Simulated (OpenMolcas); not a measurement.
# One shape, several levels: H2O (water)

We compute a comparison of 6 runs (HF/3-21G, B3LYP/3-21G, SVWN5/3-21G, UB3LYP/3-21G, UPBE/3-21G, CCSD(T)/3-21G) of H2O (water). 

The results are computed with OpenMolcas 26.06.

**Experimental background.**

The water molecule has been measured as vapour, isolated in solid neon, and enclosed singly in $\mathrm{C_{60}}$, where the cage alters its properties.

Infrared absorption of solid $\mathrm{H_2O@C_{60}}$ at 5 K puts the bending fundamental $\nu_2$ at $1569.2\ \mathrm{cm^{-1}}$ for ortho and $1571.0\ \mathrm{cm^{-1}}$ for para water, and the symmetric stretch $\nu_1$ at $3573.2$ and $3573.7\ \mathrm{cm^{-1}}$ respectively [2]. The antisymmetric stretch $\nu_3$, an average of two rovibrational lines, is $3659.6\ \mathrm{cm^{-1}}$ [2]. Combination bands lie at $5205.2$ ($\nu_2+\nu_3$), $6716.6$ ($2\nu_2+\nu_3$, 10 K) and $7065.8\ \mathrm{cm^{-1}}$ ($\nu_1+\nu_3$) [2]. The overtones $2\nu_2$, $3105.5\ \mathrm{cm^{-1}}$ at 10 K, and $2\nu_1$, $7027.0\ \mathrm{cm^{-1}}$, are estimates from para lines less their rotational energy [2]. Relative to free water, the cage lowers the bend and its overtone by 1.6% and the other frequencies by about 2.4% [2]. In solid neon at 6.5 K, a water band in the bending region appears at $1595.9\ \mathrm{cm^{-1}}$ [3]. Anharmonicity places the fundamentals of free water below its harmonic wavenumbers, by roughly $180\ \mathrm{cm^{-1}}$ for the stretches and $50\ \mathrm{cm^{-1}}$ for the bend, and the cage shift is additional.

The caged molecule also absorbs at $110\ \mathrm{cm^{-1}}$ through quantised motion of its centre of mass [2]. Fitted ground-state rotational constants, which absorb translation–rotation coupling, are $A=24.15\pm0.17$, $B=15.3\pm0.8$ and $C=8.48\pm0.07\ \mathrm{cm^{-1}}$ [2]. The dipole moment is $0.50\pm0.05$ D from infrared intensities, against $0.51\pm0.05$ D from earlier dielectric measurements [2]. Both are about a quarter of the free-molecule value, a reduction ascribed to the opposing dipole induced in the cage [2].

For $\mathrm{H_2{}^{17}O}$ vapour at 0.1–0.3 Pa, Lamb-dip spectroscopy gives $216698971.73\pm0.02$ MHz for the $1_{11}\leftarrow0_{00}$ line of the $(200)\leftarrow(000)$ overtone, with hyperfine structure removed [4]. This is a single rovibrational line, not the band origin. The $^{17}\mathrm{O}$ quadrupole coupling constants in the excited (200) state are $\chi_{aa}=-8.86\pm0.09$ and $\chi_{bb}=-1.86\pm0.14$ MHz, with $3\sigma$ uncertainties [4].

Electron impact gives an appearance energy of $12.6\pm0.5$ eV for $\mathrm{H_2O^+}$, measured on residual water from a copper carboxylate sample [5]. Emission from excited $\mathrm{H_2O^+}$ in high bending levels begins at $15.8\pm0.3$ eV, compared with an earlier $15.0\pm0.5$ eV [1]; these are not lowest ionisation energies.

Dissociation to $\mathrm{OH}(A\,^2\Sigma^+)$ has an emission threshold of $9.4\pm0.3$ eV, just above the thermochemical minimum, while an earlier measurement gave $9.0\pm0.3$ eV [1]. The two agree within their uncertainties. Balmer-$\alpha$ emission from the hydrogen fragment starts at $17.74\pm0.3$ eV, and emission from $\mathrm{OH^+}(A\,^3\Pi)$ at about $23.0\pm0.3$ eV [1]. The latter exceeds its thermochemical minimum by more than 1 eV, so it is better read as an onset of detectable emission than as a reaction energy.

Sources

[1] "Diagnostics of collisions between electrons and water molecules in near-ultraviolet and visible wavelengths" (2019, arXiv:1909.08878)
[2] "Infrared spectroscopy of endohedral water in C$_{60}$" (2021, arXiv:2102.06389)
[3] "Separate silicate and carbonaceous solids formed from mixed atomic and molecular species diffusing in neon ice" (2020, arXiv:2002.10728)
[4] "Hyperfine-Resolved Near-Infrared Spectra of H217O" (2021, doi:10.1021/acs.jpca.1c05681)
[5] "Electron interaction with copper(II) carboxylate compounds" (2018, doi:10.3762/bjnano.9.38)

This is context; the session makes no direct comparison.

## 1. The molecule

The species is H2O (3 atoms), meant as a singlet with charge 0. As SMILES, `O`. The O1–H2 distance was set to 1.919 Å, away from the relaxed value. At this shape a bond of the SMILES string is far longer than usual.

Bond lengths: O1–H3 0.960 Å.

## 2. A single-point energy at HF/3-21G (run 1)

The input, struct.xyz:

```xyz
3

O     -1.071883    -0.147992    -0.596490
H      0.466500     0.548400     0.315300
H     -0.932983    -1.096792    -0.630590
```

The input, mol.input:

```
* H2O Hartree-Fock
&GATEWAY
BasLib=$CurrDir
Coord=struct.xyz
Basis=3-21G
Group=NoSym
&SEWARD
&SCF
Thresholds=1e-10 1e-07 1e-07 1e-05
PrOrbitals=1 1
```

The basis set 3-21G is read from a file made from the Basis Set Exchange's data (not shown).

Started as:

```sh
$ export MOLCAS_MEM=1860
$ pymolcas mol.input > mol.log
```

The program printed:

```text
--- Start Module: gateway ---
[...]
--- Stop Module: gateway /rc=_RC_ALL_IS_WELL_ ---
--- Start Module: seward ---
[...]
      Basis functions           13
--- Stop Module: seward /rc=_RC_ALL_IS_WELL_ ---
--- Start Module: scf ---
[...]
       Convergence after  13 Iterations
[...]
::    Total SCF energy                                -75.3814446158
[...]
      Total spin, S                                     0.0000000000
[...]
      Total electronic charge=   10.000000
      Total            charge=   -0.000000
[...]
      Dipole Moment (debye):
      Origin of the operator (angstrom)=   -0.9780   -0.1621   -0.5474
                   X=  1.3132E+00               Y= -1.5250E+00               Z=  5.3443E-01           Total=  2.0823E+00
      Quadrupole Moment (debye*angstrom):
[...]
--- Stop Module: scf /rc=_RC_ALL_IS_WELL_ ---
[...]
```

It took 1.6 s on 1 thread of Arm Neoverse V1, shared host; peak memory 0.37 GiB.

## 3. The energy at B3LYP/3-21G (run 2)

struct.xyz is that of step 2.

The input, mol.input:

```
* H2O Kohn-Sham DFT

&gateway
 baslib
 $CurrDir
 coord
 struct.xyz
 basis
 3-21G
 group
 NoSym

&seward
 gridinput
 Grid=UltraFine
 End of Grid

&scf
 ksdft
 B3LYP
 thresholds
 1e-10 1e-07 1e-07 1e-05
 prorbitals
 1 1
```

The basis set 3-21G is read from a file made from the Basis Set Exchange's data (not shown).

Started as:

```sh
$ export MOLCAS_MEM=1860
$ pymolcas mol.input > mol.log
```

The program printed:

```text
--- Start Module: gateway ---
[...]
--- Stop Module: gateway /rc=_RC_ALL_IS_WELL_ ---
--- Start Module: seward ---
[...]
      Basis functions           13
--- Stop Module: seward /rc=_RC_ALL_IS_WELL_ ---
--- Start Module: scf ---
[...]
       Convergence after  12 Iterations
[...]
::    Total KS-DFT energy                             -75.8161219060
[...]
      Total spin, S                                     0.0000000000
[...]
      Total electronic charge=   10.000000
      Total            charge=   -0.000000
[...]
      Dipole Moment (debye):
      Origin of the operator (angstrom)=   -0.9780   -0.1621   -0.5474
                   X=  1.1430E+00               Y= -1.3812E+00               Z=  4.5894E-01           Total=  1.8506E+00
      Quadrupole Moment (debye*angstrom):
[...]
--- Stop Module: scf /rc=_RC_ALL_IS_WELL_ ---
[...]
```

Run time: 3.6 s. Hardware: 1 thread of Arm Neoverse V1, shared host; peak memory 0.37 GiB.

## 4. A single-point energy at SVWN5/3-21G (run 3)

struct.xyz is that of step 3.

The input, mol.inp:

```
>>> EXPORT MOLCAS_PRINT=2

&GATEWAY
 BASLIB
 $CurrDir
 COORD
 struct.xyz
 BASIS
 3-21G
 GROUP
 NoSym

&SEWARD
 GRIDINPUT
 Grid=UltraFine
 End of Grid

&SCF
 KSDFT
 SVWN5
 THRESHOLDS
 1e-10 1e-07 1e-07 1e-05
 PRORBITALS
 1 1
```

The basis set 3-21G is read from a file made from the Basis Set Exchange's data (not shown).

Started as:

```sh
$ export MOLCAS_MEM=1860
$ pymolcas mol.inp > mol.log
```

The program printed:

```text
--- Start Module: gateway ---
[...]
--- Stop Module: gateway /rc=_RC_ALL_IS_WELL_ ---
--- Start Module: seward ---
[...]
      Basis functions           13
--- Stop Module: seward /rc=_RC_ALL_IS_WELL_ ---
--- Start Module: scf ---
[...]
       Convergence after  14 Iterations
[...]
::    Total KS-DFT energy                             -75.2592917335
[...]
      Total spin, S                                     0.0000000000
[...]
      Total electronic charge=   10.000000
      Total            charge=   -0.000000
[...]
      Dipole Moment (debye):
      Origin of the operator (angstrom)=   -0.9780   -0.1621   -0.5474
                   X=  1.2766E+00               Y= -1.3347E+00               Z=  5.3650E-01           Total=  1.9233E+00
      Quadrupole Moment (debye*angstrom):
[...]
--- Stop Module: scf /rc=_RC_ALL_IS_WELL_ ---
[...]
```

Wall time 3.3 s (1 thread of Arm Neoverse V1, shared host); peak memory 0.37 GiB.

Runs 4 to 5 aren't shown in full; the table further down has their settings and results.

## 5. A single-point energy at CCSD(T)/3-21G (run 6)

struct.xyz is that of step 4.

The input, mol.inp:

```
&GATEWAY
 BASLIB=$CurrDir
 COORD=struct.xyz
 BASIS=3-21G
 GROUP=NoSym

&SEWARD

&SCF
 THRESHOLDS=1e-10 1e-07 1e-07 1e-05
 PRORBITALS=1 1

&RASSCF
 FILEORB=$Project.ScfOrb
 SPIN=1
 NACTEL=0 0 0
 INACTIVE=5
 RAS2=0
 OUTORBITALS=Canonical
 ORBLISTING=Nothing

&MOTRA
 JOBIPH
 FROZEN=1

&CCSDT
 CCT
 TRIPLES=2
 ITERATIONS=80
 ACCURACY=1e-08
 EXTRAPOLATION=5 4
```

The basis set 3-21G is read from a file made from the Basis Set Exchange's data (not shown).

Started as:

```sh
$ export MOLCAS_MEM=1860
$ pymolcas mol.inp > mol.log
```

The program printed:

```text
--- Start Module: gateway ---
[...]
--- Stop Module: gateway /rc=_RC_ALL_IS_WELL_ ---
[...]
      Basis functions           13
[...]
       Convergence after  13 Iterations
[...]
::    Total SCF energy                                -75.3814446158
[...]
      Total spin, S                                     0.0000000000
[...]
      Number of active orbitals                  0
[...]
      Spin quantum number                      0.0
[...]
      Active orbitals                            0
[...]
      Number of CSFs                             1
[...]
      Number of root(s) required                 1
[...]
      Convergence after  4 iterations
[...]
      Natural orbitals and occupation numbers for root  1
      ************************************************************************************************************************
      *                                                    Final results                                                     *
      ************************************************************************************************************************
[...]
::    RASSCF root number  1 Total energy:    -75.38144462
[...]
      Total electronic charge=   10.000000
      Total            charge=   -0.000000
[...]
      Dipole Moment (debye):
      Origin of the operator (angstrom)=   -0.9780   -0.1621   -0.5474
                   X=  1.3132E+00               Y= -1.5250E+00               Z=  5.3443E-01           Total=  2.0823E+00
      Quadrupole Moment (debye*angstrom):
[...]
--- Start Module: motra ---
[...]
--- Stop Module: motra /rc=_RC_ALL_IS_WELL_ ---
--- Start Module: ccsdt ---
[...]
      Convergence after                    17  Iterations
      Total energy (diff) :     -75.58264964       0.00000000
[...]
 METHOD                       : CCSD+T(CCSD)+<T3(1)WT1> = CCSD(T)
[...]
       CCSD     =       -75.5826496397291
[...]
```

It took 2.2 s on 1 thread of Arm Neoverse V1, shared host; peak memory 0.37 GiB.

## 6. All runs side by side

```tsv
run	level	integration grid	scramble	energy (Eh)	dipole moment (D) of the reference	HOMO energy (eV)	LUMO energy (eV)	wall time
1	HF/3-21G	–	–	-75.381445	2.08	-11.10	0.51	1.6 s
2	B3LYP/3-21G	UltraFine	–	-75.816122	1.85	-7.18	-3.61	3.6 s
3	SVWN5/3-21G	UltraFine	–	-75.259292	1.92	-5.11	-4.26	3.3 s
4	UB3LYP/3-21G	UltraFine	0.25	-75.827578	1.75	-6.98	-2.72	7.5 s
5	UPBE/3-21G	UltraFine	0.25	-75.742101	1.77	-5.03	-4.03	9.6 s
6	CCSD(T)/3-21G	–	–	-75.589580	2.08	-11.10	0.51	2.2 s
```

## 7. Results

| quantity | value |
| --- | --- |
| run 6: total energy | -75.58958 Eh |
| run 6: dipole moment (mean-field density) | 2.08 D |
| run 6: HOMO energy (Hartree–Fock orbitals) | -11.10 eV |
| run 6: LUMO energy (Hartree–Fock orbitals) | 0.51 eV |
| run 6: HOMO–LUMO gap (Hartree–Fock orbitals) | 11.61 eV |
| run 6: correlation energy (1 core orbital frozen) | -208.1 mEh |
| run 6: (T) correction | -6.93 mEh |

What this shows: Over runs 1, 2, 3, 4, 5 the dipole moment (its size) runs from 1.75 D (UB3LYP/3-21G) to 2.08 D (HF/3-21G). Over runs 1, 2, 3, 4, 5 the HOMO–LUMO gap runs from 0.84 eV (SVWN5/3-21G) to 11.61 eV (HF/3-21G). Exact exchange widens orbital gaps. Totals of different functionals can't be ranked against each other. In runs 1, 2, 3, 6 a closed-shell determinant meets a far-stretched bond, which it describes badly. Spin contamination of the reference: run 4 ⟨S²⟩ = 0.54, run 5 ⟨S²⟩ = 0.35. All runs together took 28 s, the longest 9.6 s.
